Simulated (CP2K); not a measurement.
# SCl2O2 (sulfuryl chloride): wB97X/cc-pVDZ

Wanted: the energy of SCl2O2 (sulfuryl chloride). 

The calculation is run with CP2K 2026.2.

4 further runs of the same task are left out: 4 that didn't finish.

**What was measured.**

From NIST CCCBDB, for the gas: dipole moment 1.81 D.

How close the calculation comes is told below.

### Step 1. The system as given

SCl2O2: 5 atoms, total charge 0, spin state singlet. SMILES: `O=S(=O)(Cl)Cl`. The shape is that of a PBE0-D4/def2-TZVP optimisation.

Bond lengths: O1–S2 1.415 Å, S2–O3 1.416 Å, S2–Cl4 2.013 Å, S2–Cl5 2.013 Å. Angles: O1–S2–O3 123.0°, O1–S2–Cl4 107.8°, O1–S2–Cl5 107.8°, O3–S2–Cl4 107.8°, O3–S2–Cl5 107.8°, Cl4–S2–Cl5 100.5°.

### Step 2. The energy at wB97X/cc-pVDZ

The input, molecule.xyz:

```xyz
5

O      0.866100     0.300300    -1.246600
S     -0.068500     0.126800    -0.197800
O     -1.381700     0.653700    -0.241000
Cl    -0.209600    -1.845200     0.179900
Cl     0.793700     0.764400     1.505600
```

The input, mol.inp:

```
&GLOBAL
 PROJECT mol
 RUN_TYPE ENERGY
 PRINT_LEVEL MEDIUM
&END GLOBAL

&FORCE_EVAL
 METHOD Quickstep
 &DFT
  BASIS_SET_FILE_NAME ./cc_pvdz.basis
  POTENTIAL_FILE_NAME POTENTIAL
  ! Quickstep
  &QS
   METHOD GAPW
   EPS_DEFAULT 1.0E-10
  &END QS
  ! plane-wave cutoff in Ry
  &MGRID
   CUTOFF 280
   REL_CUTOFF 50
   NGRIDS 4
  &END MGRID
  ! isolated system
  &POISSON
   PERIODIC NONE
   POISSON_SOLVER MULTIPOLE
  &END POISSON
  ! self-consistent field
  &SCF
   SCF_GUESS ATOMIC
   EPS_SCF 1.0E-07
   MAX_SCF 80
   ADDED_MOS 3
   &DIAGONALIZATION
    ALGORITHM STANDARD
   &END DIAGONALIZATION
   &MIXING
    METHOD DIRECT_P_MIXING
    ALPHA 0.4
   &END MIXING
  &END SCF
  &XC
   &XC_FUNCTIONAL
    &HYB_GGA_XC_WB97X
    &END HYB_GGA_XC_WB97X
   &END XC_FUNCTIONAL
   &HF
    FRACTION 1.0
    &SCREENING
     EPS_SCHWARZ 1.0E-10
    &END SCREENING
    &INTERACTION_POTENTIAL
     POTENTIAL_TYPE MIX_CL
     SCALE_COULOMB 0.157706
     SCALE_LONGRANGE 0.842294
     OMEGA 0.3
    &END INTERACTION_POTENTIAL
    &MEMORY
     MAX_MEMORY 1050
    &END MEMORY
   &END HF
  &END XC
  &PRINT
   &MOMENTS
    PERIODIC F
    REFERENCE COM
    MAX_MOMENT 1
   &END MOMENTS
   &MO ON
    ENERGIES T
    OCCUPATION_NUMBERS T
    NDIGITS 6
    &EACH
     QS_SCF 0
    &END EACH
    ADD_LAST NUMERIC
   &END MO
   &LOWDIN ON
   &END LOWDIN
   &HIRSHFELD OFF
   &END HIRSHFELD
  &END PRINT
 &END DFT
 &SUBSYS
  ! vacuum box
  &CELL
   ABC 9.2 9.6 9.8
   PERIODIC NONE
  &END CELL
  &TOPOLOGY
   COORD_FILE_NAME molecule.xyz
   COORD_FILE_FORMAT XYZ
   &CENTER_COORDINATES
   &END CENTER_COORDINATES
  &END TOPOLOGY
  &KIND O
   BASIS_SET cc-pVDZ
   POTENTIAL ALL
   LEBEDEV_GRID 194
   RADIAL_GRID 100
  &END KIND
  &KIND S
   BASIS_SET cc-pVDZ
   POTENTIAL ALL
   LEBEDEV_GRID 194
   RADIAL_GRID 100
  &END KIND
  &KIND Cl
   BASIS_SET cc-pVDZ
   POTENTIAL ALL
   LEBEDEV_GRID 194
   RADIAL_GRID 100
  &END KIND
 &END SUBSYS
&END FORCE_EVAL
```

On the command line:

```console
$ OMP_NUM_THREADS=1 cp2k.psmp -i mol.inp -o mol.out
```

Output:

```text
CP2K| version string:                                       CP2K version 2026.2
[...]
 GLOBAL| Method name                                                        CP2K
[...]
 GLOBAL| Run type                                                         ENERGY
[...]
 DFT| Spin restricted Kohn-Sham (RKS) calculation                            RKS
 DFT| Multiplicity                                                             1
[...]
 DFT| Charge                                                                   0
[...]
 FUNCTIONAL| HYB_GGA_XC_WB97X:
[...]
 QS| Method:                                                                GAPW
[...]
 QS| Density cutoff [a.u.]:                                                140.0
[...]
 QS| Relative density cutoff [a.u.]:                                        25.0
[...]
                             - Atoms:                                          5
[...]
                             - Spherical basis functions:                     82
[...]
 Number of electrons:                                                         66
[...]
     1 P_Mix/Diag. 0.40E+00   14.2     0.68645899     -1470.3268918407 -1.47E+03
[...]
    18 DIIS/Diag.  0.83E-07    0.9     0.00000004     -1468.9123504449  6.82E-13
  *** SCF run converged in    18 steps ***
[...]
  Overlap energy of the core charge distribution:               0.00000393703973
  Self energy of the core charge distribution:               -715.44858537799564
  Core Hamiltonian energy:                                   -771.98185078302981
  Hartree energy:                                             118.79141850290485
  Exchange-correlation energy:                                -12.33635072064239
  Hartree-Fock Exchange energy:                               -24.18079237280570
[...]
                     Mulliken Population Analysis
 #  Atom  Element  Kind  Atomic population                           Net charge
       1     O        1          8.318006                             -0.318006
       2     S        2         15.230283                              0.769717
       3     O        1          8.317625                             -0.317625
       4     Cl       3         17.066630                             -0.066630
       5     Cl       3         17.067455                             -0.067455
 # Total charge                             66.000000                 -0.000000
[...]
  Dipole moment [Debye]
    X=  0.4125223E+00 Y= -0.7856331E+00 Z=  0.1202664E+01  Total=      1.4945881
 ENERGY| Total FORCE_EVAL ( QS ) energy [hartree]          -1468.912350444943058
[...]
```

It took 31 s on 1 thread of Arm Neoverse V1, shared host; peak memory 0.54 GiB.

### Step 3. Summary of results

At wB97X/cc-pVDZ:

```
     quantity           value
 total energy  -1468.91235 Eh
dipole moment          1.49 D
  HOMO energy       -12.13 eV
  LUMO energy        -0.69 eV
HOMO–LUMO gap        11.44 eV
```

In words: Experiment gives 1.81 D for the dipole moment (NIST CCCBDB), so the computed value is 0.32 D (17 %) too low.
